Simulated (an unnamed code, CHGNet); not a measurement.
Ladder of methods for the c axis length of 1T (CdI2-type) TiSe2 (undistorted form, which takes a superstructure on cooling)

Reference value: 5.996 Å (measured, temperature not stated, zero-point anharmonic expansion removed (computed with revB86b-DF2); no thermal correction; as tabulated in Björkman (2014), arXiv:1406.2436).

Task: What do CHGNet 0.3.0, LDA, PBE, PBE-D3(BJ), PBE-D4, HSE06-D3(BJ), Hartree–Fock give, and how far is each from the reference?

Result: 
```
level (code)           value (Å)  difference (%)
---------------------  ---------  --------------
CHGNet 0.3.0               7.282             +21
LDA (unnamed code)               5.808           -3.14
PBE (unnamed code)               6.728           +12.2
PBE-D3(BJ) (unnamed code)        5.874           -2.03
PBE-D4 (unnamed code)            5.966           -0.50
HSE06-D3(BJ) (unnamed code)      5.813           -3.05
Hartree–Fock (unnamed code)      8.020             +34
```

Leaving aside CHGNet 0.3.0 (a learned potential, see below): The reference's temperature isn't stated, so close values are not ranked against it. Off by more than 1.75 %, or 2.45 % on the side where a correction would as a rule narrow the miss (bounds picked here): Hartree–Fock (+34 %), PBE (+12.2 %), LDA (-3.14 %), HSE06-D3(BJ) (-3.05 %).

The measured value is corrected for zero-point expansion but not for thermal expansion, so thermal vibrations still enter the comparison.  CHGNet 0.3.0: the structure is still 1T, with an in-plane length close to PBE's but the layers further apart; its training data are PBE and PBE+U, without a dispersion term. LDA: LDA has no dispersion term either, though it tends to give short spacings of layers, chains or molecules. PBE: for a layered or molecular solid the relaxed cell lies over 5 % above the published volume, where the minimum can be shallow. PBE, Hartree–Fock: the cell comes from a level without a dispersion term, which matters for the spacing of layers, chains or molecules. Hartree–Fock: the energy still falls slightly at the largest volume computed, so 8.020 Å is where the relaxation stopped on a nearly flat curve, not a settled minimum; it shows that the layers are hardly bound, if at all. Cutoffs and k meshes differ between the levels. The unnamed code's density-functional and Hartree–Fock values are scalar-relativistic unless marked +SOC, with PAW data made under PBE.

Machine-learned potentials (CHGNet 0.3.0) are trained on DFT data: a solid inside that data is no test of them.

Differences are worked out from the printed values.

The unnamed code is a first-principles code.
